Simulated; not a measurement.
# BeBH₃ (singlet): correlated methods under varied settings at distance B1–Be2 = 1.873 Å

What do other methods and options give for BeBH₃ (singlet) at this geometry, and how long do they take?

Program: an electronic-structure code, Gaussian basis. Level of theory: the settings change from run to run. These are calculated values, not measurements.

18 further runs of the same task are left out: 4 for a mislabelled method, 10 that didn't finish, 4 set aside as unsound or not needed.

### Step 1. The system

The geometry derives from a PBE0/def2-TZVP stationary point (not a proven minimum). One bond is set to the value named and the two fragments are kept rigid.

5 atoms, charge 0, spin multiplicity 1.

Atoms are counted from 1 here; the program's logs count them from 0.

Bond lengths: B1–Be2 1.873 Å, B1–H3 1.202 Å, B1–H4 1.202 Å, Be2–H5 1.341 Å. Angles: Be2–B1–H3 123.4°, Be2–B1–H4 123.4°, H3–B1–H4 113.2°, B1–Be2–H5 180.0°.

### Step 2. CISD/STO-3G

File in.yaml:

```yaml
crystal:
  periodic: [false, false, false]
  atoms:
    - {symbol: B, position_ang: [0.000000, 0.000000, 0.822294]}
    - {symbol: Be, position_ang: [0.000000, 0.000000, -1.050867]}
    - {symbol: H, position_ang: [0.000000, 1.003181, 1.484150]}
    - {symbol: H, position_ang: [0.000000, -1.003180, 1.484150]}
    - {symbol: H, position_ang: [0.000000, 0.000000, -2.392096]}
basis:
  gaussian: {orbitals: STO-3G}
correlation: {active_space: {ras: {orbitals: [4, 0, 7], electrons: 8, max_holes: 2, max_particles: 2}, fixed_orbitals: true}}
output: {forces: true}
```

The run is started by

```bash
$ dft run in.yaml --threads 1 --pin off --events-out ev --progress --plain --max-ram 2393MiB
```

What it wrote:

```text
Functional definition: HF
  name "HF"
  cite "Fock, Z. Phys. 61, 126 (1930) doi:10.1007/BF01340294"
  parent pbe
  exchange = exact_x
  correlation = 0
159 factors; integrals over basis functions are off by at most 1.8e-3 eV
mean field evaluation 1: about -1100.2262 eV, gradient 1.5e1 eV
mean field evaluation 2: about -1100.3487 eV, gradient 1.5e1 eV
mean field evaluation 4: about -1101.5707 eV, gradient 5.3e-1 eV
mean field evaluation 8: about -1101.5713 eV, gradient 2.3e-5 eV
mean field -1101.57131828 eV, -40.4819992748 hartree, gradient 3.0e-6 eV, S^2 0.000000; 0 other end points of the search recorded, 0 dependent functions left out
reference -1101.57131828 eV, -40.4819992748 hartree; 6, 6 occupied and 7, 7 virtual orbitals, 159 factors
state -1103.55253942 eV, -40.5548078088 hartree
the calculation of the forces begins
Total energy: -1103.55253942 eV, -40.5548078088 hartree
Atom 0 at     0.000000     0.000000     0.822294 Å, force     0.000000     0.000000     0.667197 eV/Å
Atom 1 at     0.000000     0.000000    -1.050867 Å, force     0.000000     0.000000    -0.484308 eV/Å
Atom 2 at     0.000000     1.003181     1.484150 Å, force     0.000000    -0.328674    -0.332062 eV/Å
Atom 3 at     0.000000    -1.003180     1.484150 Å, force    -0.000000     0.328674    -0.332062 eV/Å
Atom 4 at     0.000000     0.000000    -2.392096 Å, force    -0.000000    -0.000000     0.481236 eV/Å
Dipole moment:    -0.000000     0.000000     0.071083 e Å
```

Wall time 0.12 s (1 thread of Arm Neoverse V1, shared host).

From the report: 331 determinants.

### Step 3. MP2 on RHF/cc-pVDZ

in.yaml: that of step 2 with these lines changed.

```diff
@@ -9,4 +9,4 @@
 basis:
-  gaussian: {orbitals: STO-3G}
-correlation: {active_space: {ras: {orbitals: [4, 0, 7], electrons: 8, max_holes: 2, max_particles: 2}, fixed_orbitals: true}}
-output: {forces: true}
+  gaussian: {orbitals: cc-pVDZ}
+magnetization: {spin_polarized: false}
+correlation: {method: mp2, electrons: all}
```

The command is unchanged.

What it wrote:

```text
Functional definition: HF
  name "HF"
  cite "Fock, Z. Phys. 61, 126 (1930) doi:10.1007/BF01340294"
  parent pbe
  exchange = exact_x
  correlation = 0
389 factors; integrals over basis functions are off by at most 1.3e-3 eV
mean field evaluation 1: about -1114.8978 eV, gradient 1.1e1 eV
mean field evaluation 2: about -1114.9259 eV, gradient 1.2e1 eV
mean field evaluation 4: about -1115.6832 eV, gradient 2.5e-1 eV
mean field evaluation 8: about -1115.6829 eV, gradient 7.0e-4 eV
mean field -1115.68291716 eV, -41.0005909685 hartree, gradient 5.2e-6 eV, S^2 0.000000; 0 other end points of the search recorded, 0 dependent functions left out
reference -1115.68291716 eV, -41.0005909685 hartree; 6, 6 occupied and 37, 37 virtual orbitals, 389 factors
second order -3.40013248 eV of doubles, -0.00000000 eV of singles
Total energy: -1119.08304964 eV, -41.1255435324 hartree
```

It took 0.15 s on 1 thread of Arm Neoverse V1, shared host.

### Step 4. CCSD on RHF/def2-mTZVP

in.yaml: that of step 3 with these lines changed.

```diff
@@ -9,4 +9,5 @@
 basis:
-  gaussian: {orbitals: cc-pVDZ}
+  gaussian: {orbitals: def2-mTZVP}
 magnetization: {spin_polarized: false}
-correlation: {method: mp2, electrons: all}
+correlation: {method: ccsd, electrons: all, diis_vectors: 1}
+output: {forces: true}
```

The command is unchanged.

What it wrote, shortened:

```text
Functional definition: HF
  name "HF"
  cite "Fock, Z. Phys. 61, 126 (1930) doi:10.1007/BF01340294"
  parent pbe
[...]
430 factors; integrals over basis functions are off by at most 9.3e-4 eV
[...]
mean field -1115.72264836 eV, -41.0020510631 hartree, gradient 1.7e-6 eV, S^2 0.000000; 0 other end points of the search recorded, 0 dependent functions left out
reference -1115.72264836 eV, -41.0020510631 hartree; 6, 6 occupied and 33, 33 virtual orbitals, 430 factors
second order -3.35082369 eV of doubles, -0.00000000 eV of singles
cycle   1  -3.89906681 eV  change   -5.5e-1 eV  update   5.5e-2
[...]
cycle  13  -4.12079169 eV  change   -4.7e-8 eV  update   3.6e-6
[...]
Total energy: -1119.84344005 eV, -41.1534873647 hartree
Atom 0 at     0.000000     0.000000     0.822294 Å, force     0.000000     0.000000     0.249069 eV/Å
Atom 1 at     0.000000     0.000000    -1.050867 Å, force     0.000000    -0.000000     0.161189 eV/Å
Atom 2 at     0.000000     1.003181     1.484150 Å, force     0.000000    -0.093927    -0.077303 eV/Å
Atom 3 at     0.000000    -1.003180     1.484150 Å, force     0.000000     0.093927    -0.077303 eV/Å
Atom 4 at     0.000000     0.000000    -2.392096 Å, force     0.000000    -0.000000    -0.255652 eV/Å
Dipole moment:    -0.000000     0.000000     0.034171 e Å
```

It took 0.75 s on 1 thread of Arm Neoverse V1, shared host.

From the report: correlation -4.1208 eV; T1 0.008; largest double amplitude 0.04.

### Step 5. BCCD on UHF/cc-pVDZ

in.yaml: that of step 4 with these lines changed.

```diff
@@ -9,5 +9,5 @@
 basis:
-  gaussian: {orbitals: def2-mTZVP}
-magnetization: {spin_polarized: false}
-correlation: {method: ccsd, electrons: all, diis_vectors: 1}
-output: {forces: true}
+  gaussian: {orbitals: cc-pVDZ}
+magnetization: {spin_polarized: true, initial_magnetization: 0}
+correlation: {method: bccd, electrons: outside_noble_gas}
+scf: {omitted_lower_state_checks: [cluster_reference]}
```

Launched as before.

What it wrote, shortened:

```text
Functional definition: HF
  name "HF"
  cite "Fock, Z. Phys. 61, 126 (1930) doi:10.1007/BF01340294"
  parent pbe
[...]
389 factors; integrals over basis functions are off by at most 1.3e-3 eV
[...]
mean field -1115.68291716 eV, -41.0005909685 hartree, gradient 3.5e-6 eV, S^2 0.000000; 2 other end points of the search recorded, 0 dependent functions left out
2 core orbitals not correlated: weight in the atoms' cores, before any rotation towards them, 1.000 or more for the frozen orbitals, at most 0.000 for the correlated occupied ones
reference -1115.68291716 eV, -41.0005909685 hartree; 4, 4 occupied and 37, 37 virtual orbitals, 389 factors
second order -3.31939230 eV of doubles, -0.00000000 eV of singles
cycle   1  -3.98649511 eV  change   -6.7e-1 eV  update   5.8e-2
[...]
cycle  10  -4.22722874 eV  change    2.0e-6 eV  update   3.1e-6
Total energy: -1119.91014590 eV, -41.1559387593 hartree
Checks for a lower state left out: cluster_reference
```

It took 0.9 s on 1 thread of Arm Neoverse V1, shared host.

From the report: ⟨S²⟩ of the determinant 0.000 (pure singlet: 0.00); correlation -4.2272 eV; largest double amplitude 0.05.

### Step 6. CCSD on RHF/6-31G*

in.yaml: that of step 5 with these lines changed.

```diff
@@ -9,5 +9,5 @@
 basis:
-  gaussian: {orbitals: cc-pVDZ}
-magnetization: {spin_polarized: true, initial_magnetization: 0}
-correlation: {method: bccd, electrons: outside_noble_gas}
-scf: {omitted_lower_state_checks: [cluster_reference]}
+  gaussian: {orbitals: "6-31G*"}
+magnetization: {spin_polarized: false}
+hamiltonian: {pseudopotentials: {relativity: none}}
+correlation: {method: ccsd, electrons: valence, diis_vectors: 1}
```

Same command.

What it wrote, shortened:

```text
Functional definition: HF
  name "HF"
  cite "Fock, Z. Phys. 61, 126 (1930) doi:10.1007/BF01340294"
  parent pbe
[...]
375 factors; integrals over basis functions are off by at most 1.2e-3 eV
[...]
mean field -1115.59766051 eV, -40.9974578443 hartree, gradient 2.3e-6 eV, S^2 0.000000; 0 other end points of the search recorded, 0 dependent functions left out
1 core orbitals not correlated: weight in the atoms' cores, before any rotation towards them, 1.000 or more for the frozen orbitals, at most 0.000 for the correlated occupied ones
reference -1115.59766051 eV, -40.9974578443 hartree; 5, 5 occupied and 30, 30 virtual orbitals, 375 factors
second order -2.90449483 eV of doubles, -0.00000000 eV of singles
cycle   1  -3.43946553 eV  change   -5.3e-1 eV  update   5.6e-2
[...]
cycle  12  -3.65830895 eV  change   -2.5e-6 eV  update   8.7e-6
Total energy: -1119.25596945 eV, -41.1318982185 hartree
```

Wall time 0.27 s (1 thread of Arm Neoverse V1, shared host).

From the report: correlation -3.6583 eV; T1 0.009; largest double amplitude 0.05.

### Step 7. BCCD on RHF/6-31G

in.yaml: that of step 6 with these lines changed.

```diff
@@ -9,5 +9,4 @@
 basis:
-  gaussian: {orbitals: "6-31G*"}
+  gaussian: {orbitals: 6-31G}
 magnetization: {spin_polarized: false}
-hamiltonian: {pseudopotentials: {relativity: none}}
-correlation: {method: ccsd, electrons: valence, diis_vectors: 1}
+correlation: {method: bccd, electrons: outside_noble_gas}
```

The command is unchanged.

What it wrote, shortened:

```text
Functional definition: HF
  name "HF"
  cite "Fock, Z. Phys. 61, 126 (1930) doi:10.1007/BF01340294"
  parent pbe
[...]
347 factors; integrals over basis functions are off by at most 2.5e-4 eV
[...]
mean field -1115.21386264 eV, -40.9833535331 hartree, gradient 1.1e-6 eV, S^2 0.000000; 0 other end points of the search recorded, 0 dependent functions left out
2 core orbitals not correlated: weight in the atoms' cores, before any rotation towards them, 1.000 or more for the frozen orbitals, at most 0.000 for the correlated occupied ones
reference -1115.21386264 eV, -40.9833535331 hartree; 4, 4 occupied and 18, 18 virtual orbitals, 347 factors
second order -1.98582772 eV of doubles, -0.00000000 eV of singles
cycle   1  -2.43376282 eV  change   -4.5e-1 eV  update   5.2e-2
[...]
cycle   9  -2.62576144 eV  change    6.9e-6 eV  update   7.4e-6
Total energy: -1117.83962408 eV, -41.0798484860 hartree
```

Run time: 0.24 s. Hardware: 1 thread of Arm Neoverse V1, shared host.

From the report: correlation -2.6258 eV; largest double amplitude 0.05.

### Step 8. CCSD on RHF/cc-pVDZ

in.yaml: that of step 7 with these lines changed.

```diff
@@ -9,4 +9,6 @@
 basis:
-  gaussian: {orbitals: 6-31G}
+  gaussian: {orbitals: cc-pVDZ}
 magnetization: {spin_polarized: false}
-correlation: {method: bccd, electrons: outside_noble_gas}
+correlation: {method: ccsd, electrons: valence, diis_vectors: 1}
+scf: {omitted_lower_state_checks: [cluster_reference]}
+output: {forces: true}
```

Launched as before.

What it wrote, shortened:

```text
Functional definition: HF
  name "HF"
  cite "Fock, Z. Phys. 61, 126 (1930) doi:10.1007/BF01340294"
  parent pbe
[...]
389 factors; integrals over basis functions are off by at most 1.3e-3 eV
[...]
mean field -1115.68291716 eV, -41.0005909685 hartree, gradient 5.2e-6 eV, S^2 0.000000; 0 other end points of the search recorded, 0 dependent functions left out
1 core orbitals not correlated: weight in the atoms' cores, before any rotation towards them, 1.000 or more for the frozen orbitals, at most 0.000 for the correlated occupied ones
reference -1115.68291716 eV, -41.0005909685 hartree; 5, 5 occupied and 37, 37 virtual orbitals, 389 factors
second order -3.35002904 eV of doubles, -0.00000000 eV of singles
cycle   1  -4.01293084 eV  change   -6.6e-1 eV  update   5.8e-2
[...]
cycle  14  -4.25770711 eV  change   -1.2e-6 eV  update   3.1e-6
[...]
Total energy: -1119.94062427 eV, -41.1570588190 hartree
Atom 0 at     0.000000     0.000000     0.822294 Å, force     0.000000    -0.000000    -0.084067 eV/Å
Atom 1 at     0.000000     0.000000    -1.050867 Å, force    -0.000000     0.000000    -0.239499 eV/Å
Atom 2 at     0.000000     1.003181     1.484150 Å, force    -0.000000     0.302905     0.180963 eV/Å
Atom 3 at     0.000000    -1.003180     1.484150 Å, force    -0.000000    -0.302905     0.180963 eV/Å
Atom 4 at     0.000000     0.000000    -2.392096 Å, force     0.000000     0.000000    -0.038360 eV/Å
Dipole moment:    -0.000000    -0.000000     0.036266 e Å
Checks for a lower state left out: cluster_reference
```

Run time: 0.78 s. Hardware: 1 thread of Arm Neoverse V1, shared host.

From the report: correlation -4.2577 eV; T1 0.007; largest double amplitude 0.05.

### Step 9. CCSDT on UHF/def2-SVP

in.yaml: that of step 8 with these lines changed.

```diff
@@ -9,6 +9,4 @@
 basis:
-  gaussian: {orbitals: cc-pVDZ}
-magnetization: {spin_polarized: false}
-correlation: {method: ccsd, electrons: valence, diis_vectors: 1}
-scf: {omitted_lower_state_checks: [cluster_reference]}
-output: {forces: true}
+  gaussian: {orbitals: def2-SVP}
+magnetization: {spin_polarized: true, initial_magnetization: 0}
+correlation: {method: ccsdt, electrons: outside_noble_gas}
```

The command is unchanged.

What it wrote, shortened:

```text
Functional definition: HF
  name "HF"
  cite "Fock, Z. Phys. 61, 126 (1930) doi:10.1007/BF01340294"
  parent pbe
[...]
728 factors; integrals over basis functions are off by at most 1.9e-7 eV
[...]
mean field -1114.71179027 eV, -40.9649027136 hartree, gradient 2.7e-6 eV, S^2 0.000000; 4 other end points of the search recorded, 0 dependent functions left out
determinant -1114.71179027 eV, -40.9649027136 hartree, with singles and doubles -1118.64870613 eV, -41.1095817030 hartree
determinant -1111.81859027 eV, -40.8585795747 hartree, with singles and doubles -1115.78308080 eV, -41.0042719145 hartree
2 core orbitals not correlated: weight in the atoms' cores, before any rotation towards them, 1.000 or more for the frozen orbitals, at most 0.000 for the correlated occupied ones
reference -1114.71179027 eV, -40.9649027136 hartree; 4, 4 occupied and 32, 32 virtual orbitals, 728 factors
second order -3.11000694 eV of doubles, -0.00000000 eV of singles
cycle   1  -3.71493233 eV  change   -6.0e-1 eV  update   5.8e-2
[...]
cycle  14  -4.01707136 eV  change   -3.4e-7 eV  update   6.1e-7
Total energy: -1118.72886163 eV, -41.1125273633 hartree
```

Run time: 4.1 s. Hardware: 1 thread of Arm Neoverse V1, shared host.

From the report: ⟨S²⟩ of the determinant 0.000 (pure singlet: 0.00); correlation -4.0171 eV; T1 0.007; largest double amplitude 0.05.

### Step 10. The runs in one table

Where basis and cores are those of an earlier RCCSDT(Q)/cc-pVDZ run (-1120.0054 eV), and the state is the same kind, the miss against it is given.

```csv
level,correlated,functions,energy (eV),from RCCSDT(Q) (meV),time
CISD/STO-3G,outside noble gas,13,-1103.5525,,0.12 s
MP2 on RHF/cc-pVDZ,all,43,-1119.0830,,0.15 s
CCSD on RHF/def2-mTZVP,all,39,-1119.8434,,0.75 s
BCCD on UHF/cc-pVDZ,outside noble gas,43,-1119.9101,95.2,0.9 s
CCSD on RHF/6-31G*,valence,36,-1119.2560,,0.27 s
BCCD on RHF/6-31G,outside noble gas,24,-1117.8396,,0.24 s
CCSD on RHF/cc-pVDZ,valence,43,-1119.9406,,0.78 s
CCSDT on UHF/def2-SVP,outside noble gas,38,-1118.7289,,4.1 s
```

### Step 11. Summary of results

```
quantity                         value
    runs                             8
quickest           CISD/STO-3G, 0.12 s
 slowest  CCSDT on UHF/def2-SVP, 4.1 s
```

**Reading.** Total energies in different bases, with other cores or another treatment of relativity can't be set against each other. CCSDT on UHF/def2-SVP took 34 times as long as CISD/STO-3G; the jobs differ in more than the method.
